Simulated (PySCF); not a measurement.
**1-pentene: geometry, NMR shifts, spin-spin couplings, electronic excitations and core binding energies**

Wanted: the NMR shifts, spin-spin couplings, electronic excitations and core binding energies of 1-pentene (`C=CCCC`), by calculation.

The runs use PySCF 2.14.0, with density-fitted response routines of our own; the level of theory stands in each step. All values are computed, except where a source is named. Atoms are numbered from 0 throughout.

**1. Starting geometry**

15 atoms, charge 0, multiplicity 1; geometry from: MMFF94s.

Bonds of the start (Å): C0–C1 1.34, C1–C2 1.50, C2–C3 1.53, C3–C4 1.52, C0–H5 1.09, C0–H6 1.09, C1–H7 1.09, C2–H8 1.10, C2–H9 1.10, C3–H10 1.10, C3–H11 1.10, C4–H12 1.09, C4–H13 1.09, C4–H14 1.09.

**2. Optimising the geometry at PBE0-D3(BJ)/def2-SVP**

The job: settings as JSON, then the geometry in Å.

```
{"job": {"xc": "PBE0", "basis": "def2-SVP", "d3": "d3bj", "grid": 1, "kind": "geom"}, "charge": 0, "multiplicity": 1}
C      2.463685     0.915692     0.298403
C      1.622261    -0.057244    -0.073119
C      0.266839    -0.276103     0.535298
C     -0.841473    -0.114599    -0.505357
C     -2.214861    -0.348695     0.104443
H      2.207103     1.626203     1.077996
H      3.434581     1.021095    -0.175974
H      1.927701    -0.747770    -0.856868
H      0.098048     0.420735     1.365470
H      0.235665    -1.287507     0.957951
H     -0.807885     0.893369    -0.936564
H     -0.690812    -0.822258    -1.329741
H     -2.413943     0.366337     0.909076
H     -2.992646    -0.229079    -0.656263
H     -2.294263    -1.360176     0.515457
```

**Question.** This job is followed by: GIAO PBE0/pcSseg-1 NMR shielding, non-relativistic, gas phase; B3LYP/pcJ-1 indirect spin-spin coupling, non-relativistic, gas phase; TDDFT wB97X-D/def2-SVPD, vertical, gas phase, core orbitals frozen in the response; GIAO B97-2/pcSseg-2 NMR shielding, non-relativistic, gas phase; delta-SCF UKS SCAN, pcX-2 on the ionised atom, pcseg-1 elsewhere, spin-free X2C. What will the session give for the following? point group; rotational constants (main isotopes); ¹³C shifts against TMS (PBE0/pcSseg-1); ¹H shifts against TMS (PBE0/pcSseg-1, means over atoms taken as alike); largest coupling of the table (B3LYP/pcJ-1); lowest singlet (wB97X-D/def2-SVPD); lowest triplet; vertical ionisation energy (ΔSCF); C1s binding energies, SCAN/pcX-2; range of the shift of C3.

The runs gave:

| quantity | value |
| --- | --- |
| point group | C1 |
| rotational constants (main isotopes) | 18.20, 2.12, 2.09 GHz |
| ¹³C shifts against TMS (PBE0/pcSseg-1) | 148.9, 121.9, 41.6, 27.1, 16.6 ppm |
| ¹H shifts against TMS (PBE0/pcSseg-1, means over atoms taken as alike) | 6.03, 5.34, 5.21, 1.88, 1.22, 1.01 ppm |
| measured, and computed on the same scale | C2 δ 36.2, 41.6; C3 δ 22.4, 27.1; C4 δ 13.6, 16.6; H8 δ 2.02, 1.88; H10 δ 1.43, 1.22; H12 δ 0.91, 1.01 ppm |
| largest coupling of the table (B3LYP/pcJ-1) | ¹J(C,H) C0–H6, 168.1 Hz |
| lowest singlet (wB97X-D/def2-SVPD) | 7.45 eV (166 nm), f = 0.482 |
| lowest triplet | 4.50 eV |
| vertical ionisation energy (ΔSCF) | 9.57 eV |
| C1s binding energies, SCAN/pcX-2 | C2 290.60, C4 290.56, C3 290.52, C1 290.43, C0 290.04 eV |
| range of the shift of C3 | 27.1 to 29.2 ppm |

What this shows: The optimisation took 4 steps and gained 0.030 eV; among the close pairs (by a distance rule), C1–H7 changed most, from 1.088 to 1.099 Å. No frequency check was run at this level, so the end point may be a saddle. Against the measured ¹³C shifts the unscaled results are off by 4.4 ppm on average (signed mean +4.4, 3 signals). 3 measured ¹H shifts can be compared: mean absolute error 0.15 ppm, mean signed error -0.08 ppm. Vibration, temperature and solvent are missing from the calculation, and it holds one conformer, so part of the miss against the measured shifts is not the functional's. Couplings across rotatable bonds belong to this one conformer; where others are populated, the observed values are averages, and the simulated multiplets take (2 J gauche + J anti)/3 across rotating chain bonds. At wB97X-D/def2-SVPD, the highest states lie near or above the ionisation energy, where they hang on the basis. The dipole moment, 0.43 D, compares with 0.39 D measured (one conformer here). The polarisability is 1 % below the measured 9.65 Å³. C2 (allylic sp3 CH2) binds its C1s electron 0.56 eV more tightly than C0 (terminal =CH2 carbon). Across the 2 runs the shift of C3 moves most, between 27.1 (PBE0/pcSseg-1) and 29.2 ppm (B97-2/pcSseg-2).

**Sources of the measured values.**

Pretsch, Buehlmann, Badertscher, Structure Determination of Organic Compounds, 4th ed. (2009) reports, for a solution: ¹³C shift of C2 against TMS 36.2 ppm; ¹³C shift of C3 against TMS 22.4 ppm; ¹³C shift of C4 against TMS 13.6 ppm; ¹H shift of H8, H9 against TMS 2.02 ppm; ¹H shift of H10, H11 against TMS 1.43 ppm; ¹H shift of H12, H13, H14 against TMS 0.91 ppm.

From NIST CCCBDB Release 22 (SRD 101), experimental dipoles, for the gas: dipole moment 0.391 D.

NIST CCCBDB Release 22 (SRD 101), experimental polarizabilities reports, for the gas: polarisability 9.65 Å³.

Timing: 6 timed runs behind this (inputs of 15 atoms) took 14 to 68 s of wall time each (median 48 s), on one thread (processor not recorded). For example: PBE0/pcSseg-1 NMR shielding, 14 s; PBE0-D3(BJ)/def2-SVP geometry optimisation, 28 s; TDDFT wB97X-D/def2-SVPD, 53 s; B3LYP/pcJ-1 indirect spin-spin coupling, 65 s; B97-2/pcSseg-2 NMR shielding, 68 s. The times give a sense of scale, and aren't a controlled comparison.
